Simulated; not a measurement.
Rock-salt TiC, treated with PBEsol (PAW).

Settings: plane-wave cutoff 520 eV, 26×26×26 k mesh, Fermi–Dirac smearing 0.056 eV (set by the program), no spin polarisation, scalar-relativistic PAW data made under PBE.

Cell (relaxed at this level):

```cif
data_C4Ti4
_chemical_formula_sum 'Ti4 C4'
_space_group_name_H-M_alt 'Fm-3m'
_space_group_IT_number 225
_space_group_name_Hall '-F 4 2 3'
_cell_length_a 4.29311
_cell_length_b 4.29311
_cell_length_c 4.29311
_cell_angle_alpha 90.000
_cell_angle_beta 90.000
_cell_angle_gamma 90.000
loop_
_atom_site_label
_atom_site_type_symbol
_atom_site_symmetry_multiplicity
_atom_site_Wyckoff_symbol
_atom_site_fract_x
_atom_site_fract_y
_atom_site_fract_z
_atom_site_occupancy
Ti1 Ti 4 a 0.00000 0.00000 0.00000 1
C1 C 4 b 0.50000 0.50000 0.50000 1
```
(The calculation used a cell of 2 atoms; values per cell refer to that cell.)

Question: Give the computed elastic constant C12, Voigt–Reuss–Hill bulk modulus, Poisson ratio, elastic constant C44, Young modulus and elastic constant C11.

Answer: 
* **elastic constant C12**: 123 GPa
* **Voigt–Reuss–Hill bulk modulus**: 268 GPa
* **Poisson ratio**: 0.215
* **elastic constant C44**: 172 GPa
* **Young modulus**: 458 GPa
* **elastic constant C11**: 556 GPa

Measured, for comparison: elastic constant C12 113 GPa (temperature not stated, no zero-point or thermal correction, our sources range from 106 to 113; as tabulated in Jochym et al. (1999), arXiv:1301.6077); elastic constant C44 175 GPa (temperature not stated, no zero-point or thermal correction; as tabulated in Jochym et al. (1999), arXiv:1301.6077); elastic constant C11 500 GPa (temperature not stated, no zero-point or thermal correction, our sources range from 500 to 514; as tabulated in Jochym et al. (1999), arXiv:1301.6077). Computed (rounded) less measured: elastic constant C12 +9 % (+9 % to +16 % over the range), elastic constant C44 -2 %, elastic constant C11 +11 % (+8 % to +11 % over the range). A static lattice is as a rule a little smaller and stiffer than an uncorrected measurement, which can account for part of this.

Elastic constants are with the ions relaxed.

The computed numbers hold no vibrational or temperature effects.

The result took about 5 core-minutes (a rough figure).
